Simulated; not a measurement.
**BHO (singlet): correlated methods under varied settings at distance B1–O2 = 1.097 Å**

What do other methods and options give for BHO (singlet) at this geometry, and how long do they take?

The runs use an electronic-structure code, Gaussian basis; the settings change from run to run.

33 further runs of the same task are left out: 6 for a known fault of the program, 18 that didn't finish, 9 set aside as unsound or not needed.

### 1 The geometry

The geometry derives from a PBE0/def2-TZVP stationary point (not a proven minimum). One bond is set to the value named and the two fragments are kept rigid.

3 atoms, charge 0, spin multiplicity 1.

Atoms are counted from 1 here; the program's logs count them from 0.

Bond lengths: B1–O2 1.097 Å, B1–H3 1.173 Å. Angles: O2–B1–H3 180.0°.

### 2 BCCD(T) on UHF/STO-3G

in.yaml

```yaml
crystal:
  periodic: [false, false, false]
  atoms:
    - {symbol: B, position_ang: [0.000000, 0.000000, -0.025236]}
    - {symbol: O, position_ang: [0.000000, 0.000000, -1.122236]}
    - {symbol: H, position_ang: [0.000000, 0.000000, 1.147471]}
basis:
  gaussian: {orbitals: STO-3G}
magnetization: {spin_polarized: true, initial_magnetization: 0}
correlation: {method: bccd_t, electrons: outside_noble_gas}
```

Run with:

```console
dft run in.yaml --threads 1 --pin off --events-out ev --progress --plain --max-ram 2393MiB
```

The program printed:

```text
Functional definition: HF
  name "HF"
  cite "Fock, Z. Phys. 61, 126 (1930) doi:10.1007/BF01340294"
  parent pbe
  exchange = exact_x
  correlation = 0
148 factors; integrals over basis functions are off by at most 4.5e-5 eV
mean field evaluation 1: about -2685.8997 eV, gradient 2.0e1 eV
mean field evaluation 2: about -2685.9063 eV, gradient 2.0e1 eV
mean field evaluation 4: about -2688.7098 eV, gradient 1.3e0 eV
mean field evaluation 8: about -2688.7255 eV, gradient 2.2e-2 eV
mean field evaluation 16: about -2688.7199 eV, gradient 2.6e-1 eV
mean field -2688.72551803 eV, -98.8088403039 hartree, gradient 4.6e-7 eV, S^2 0.000000; 0 other end points of the search recorded, 0 dependent functions left out
2 core orbitals not correlated: weight in the atoms' cores, before any rotation towards them, 1.000 or more for the frozen orbitals, at most 0.000 for the correlated occupied ones
reference -2688.72551803 eV, -98.8088403039 hartree; 5, 5 occupied and 4, 4 virtual orbitals, 148 factors
second order -2.92129076 eV of doubles, -0.00000000 eV of singles
cycle   1  -2.93815975 eV  change   -1.7e-2 eV  update   8.2e-2
cycle   2  -3.11540087 eV  change   -1.8e-1 eV  update   3.1e-2
cycle   3  -3.18134098 eV  change   -6.6e-2 eV  update   1.2e-2
cycle   4  -3.18635075 eV  change   -5.0e-3 eV  update   2.0e-3
cycle   5  -3.18635191 eV  change   -1.2e-6 eV  update   3.8e-4
cycle   6  -3.18634444 eV  change    7.5e-6 eV  update   1.2e-4
cycle   7  -3.18633794 eV  change    6.5e-6 eV  update   3.3e-5
cycle   8  -3.18634985 eV  change   -1.2e-5 eV  update   9.0e-6
perturbative correction -0.15597857 eV, -0.0057321069 hartree
Total energy: -2692.06784645 eV, -98.9316686079 hartree
```

It took 0.39 s on 1 thread of Intel Xeon Platinum 8259CL at 2.50GHz, shared host.

From the report: ⟨S²⟩ of the determinant 0.000 (pure singlet: 0.00); correlation -3.3423 eV; largest double amplitude 0.11.

### 3 CCSDT(Q)/B on RHF/cc-pVDZ

in.yaml

```yaml
crystal:
  periodic: [false, false, false]
  atoms:
    - {symbol: B, position_ang: [0.000000, 0.000000, -0.025236]}
    - {symbol: O, position_ang: [0.000000, 0.000000, -1.122236]}
    - {symbol: H, position_ang: [0.000000, 0.000000, 1.147471]}
basis:
  gaussian: {orbitals: cc-pVDZ}
magnetization: {spin_polarized: false}
correlation: {method: ccsdt_q_b, electrons: outside_noble_gas}
scf: {lower_state_search: off}
```

Launched as before.

The program printed (excerpt; [...] marks lines left out):

```text
Functional definition: HF
  name "HF"
  cite "Fock, Z. Phys. 61, 126 (1930) doi:10.1007/BF01340294"
  parent pbe
[...]
543 factors; integrals over basis functions are off by at most 2.0e-7 eV
[...]
mean field -2725.40439059 eV, -100.1567640086 hartree, gradient 1.6e-6 eV, S^2 0.000000; 0 other end points of the search recorded, 0 dependent functions left out
2 core orbitals not correlated: weight in the atoms' cores, before any rotation towards them, 1.000 or more for the frozen orbitals, at most 0.000 for the correlated occupied ones
reference -2725.40439059 eV, -100.1567640086 hartree; 5, 5 occupied and 26, 26 virtual orbitals, 543 factors
second order -6.96394113 eV of doubles, -0.00000000 eV of singles
cycle   1  -6.96753675 eV  change   -3.6e-3 eV  update   8.8e-2
[...]
cycle  13  -7.45247286 eV  change   -4.4e-7 eV  update   3.9e-7
perturbative correction -0.01928744 eV, -0.0007088003 hartree
Total energy: -2732.87615089 eV, -100.4313461351 hartree
Checks for a lower state left out: stability, starts, cluster_reference, orbital_swaps, neighbouring_geometries, increment
```

It took 3.5 s on 1 thread of Intel Xeon Platinum 8259CL at 2.50GHz, shared host.

From the report: correlation -7.4718 eV; T1 0.016; largest double amplitude 0.06.

### 4 CCSD on UHF/6-31G

in.yaml

```yaml
crystal:
  periodic: [false, false, false]
  atoms:
    - {symbol: B, position_ang: [0.000000, 0.000000, -0.025236]}
    - {symbol: O, position_ang: [0.000000, 0.000000, -1.122236]}
    - {symbol: H, position_ang: [0.000000, 0.000000, 1.147471]}
basis:
  gaussian: {orbitals: 6-31G}
magnetization: {spin_polarized: true, initial_magnetization: 0}
correlation: {method: ccsd, electrons: all}
accuracy: high
scf: {lower_state_search: full}
output: {forces: true}
```

Launched as before.

The program printed (excerpt; [...] marks lines left out):

```text
Functional definition: HF
  name "HF"
  cite "Fock, Z. Phys. 61, 126 (1930) doi:10.1007/BF01340294"
  parent pbe
[...]
404 factors; integrals over basis functions are off by at most 3.1e-9 eV
[...]
mean field -2723.71781732 eV, -100.0947835842 hartree, gradient 2.7e-8 eV, S^2 0.000000; 0 other end points of the search recorded, 0 dependent functions left out
reference -2723.71781732 eV, -100.0947835842 hartree; 7, 7 occupied and 13, 13 virtual orbitals, 404 factors
second order -4.96674243 eV of doubles, -0.00000000 eV of singles
cycle   1  -4.78514254 eV  change    1.8e-1 eV  update   8.5e-2
[...]
cycle  18  -5.06461848 eV  change  -7.8e-10 eV  update   1.4e-9
[...]
Total energy: -2728.78243580 eV, -100.2809048805 hartree
Atom 0 at     0.000000     0.000000    -0.025236 Å, force    -0.000000     0.000000    16.530691 eV/Å
Atom 1 at     0.000000     0.000000    -1.122236 Å, force     0.000000    -0.000000   -16.444213 eV/Å
Atom 2 at     0.000000     0.000000     1.147471 Å, force     0.000000    -0.000000    -0.086478 eV/Å
Dipole moment:     0.000000    -0.000000     0.471148 e Å
```

Wall time 1.1 s (1 thread of Intel Xeon Platinum 8259CL at 2.50GHz, shared host).

From the report: ⟨S²⟩ of the determinant 0.000 (pure singlet: 0.00); correlation -5.0646 eV; T1 0.016; largest double amplitude 0.07.

### 5 BCCD(T)/pcseg-2

in.yaml

```yaml
crystal:
  periodic: [false, false, false]
  atoms:
    - {symbol: B, position_ang: [0.000000, 0.000000, -0.025236]}
    - {symbol: O, position_ang: [0.000000, 0.000000, -1.122236]}
    - {symbol: H, position_ang: [0.000000, 0.000000, 1.147471]}
basis:
  gaussian: {orbitals: pcseg-2}
magnetization: {spin_polarized: false}
hamiltonian: {xc: {name: PBE0}}
correlation: {method: bccd_t, electrons: outside_noble_gas}
```

The command is unchanged.

The program printed (excerpt; [...] marks lines left out):

```text
Functional definition: PBE0
  name "PBE0"
  cite "Adamo & Barone, J. Chem. Phys. 110, 6158 (1999) doi:10.1063/1.478522"
  cite "Perdew, Burke & Ernzerhof, Phys. Rev. Lett. 77, 3865 (1996) doi:10.1103/PhysRevLett.77.3865"
  parent pbe
[...]
443 factors; integrals over basis functions are off by at most 1.1e-3 eV
[...]
mean field -2737.66899936 eV, -100.6074800678 hartree, gradient 2.0e-6 eV, S^2 0.000000; 0 other end points of the search recorded, 0 dependent functions left out
2 core orbitals not correlated: weight in the atoms' cores, before any rotation towards them, 1.000 or more for the frozen orbitals, at most 0.000 for the correlated occupied ones
reference -2726.03948606 eV, -100.1801033367 hartree; 5, 5 occupied and 67, 67 virtual orbitals, 443 factors
second order -8.84973664 eV of doubles, -0.17671620 eV of singles
cycle   1  -8.61301186 eV  change    4.0e-1 eV  update   8.6e-2
[...]
cycle   9  -8.92233789 eV  change   -1.3e-6 eV  update   6.8e-6
perturbative correction -0.34958550 eV, -0.0128470302 hartree
Total energy: -2735.31140945 eV, -100.5208402365 hartree
```

Wall time 2.1 s (1 thread of Intel Xeon Platinum 8259CL at 2.50GHz, shared host).

From the report: correlation -9.2719 eV; largest double amplitude 0.03.

### 6 The runs in one table

Where basis and cores are those of an earlier RCCSDT(Q)/cc-pVDZ run (-2732.8788 eV), and the state is the same kind, the miss against it is given.

| level | correlated | functions | energy (eV) | from RCCSDT(Q) (meV) | time |
| --- | --- | --- | --- | --- | --- |
| BCCD(T) on UHF/STO-3G | outside noble gas | 11 | -2692.0678 |  | 0.39 s |
| CCSDT(Q)/B on RHF/cc-pVDZ | outside noble gas | 33 | -2732.8762 | 2.7 | 3.5 s |
| CCSD on UHF/6-31G | all | 20 | -2728.7824 |  | 1.1 s |
| BCCD(T)/pcseg-2 (on PBE0 orbitals) | outside noble gas | 74 | -2735.3114 |  | 2.1 s |

### 7 Results

```
quantity                             value
    runs                                 4
quickest     BCCD(T) on UHF/STO-3G, 0.39 s
 slowest  CCSDT(Q)/B on RHF/cc-pVDZ, 3.5 s
```

In words: Total energies in different bases, with other cores or another treatment of relativity can't be set against each other. CCSDT(Q)/B on RHF/cc-pVDZ took 9 times as long as BCCD(T) on UHF/STO-3G; the jobs differ in more than the method.
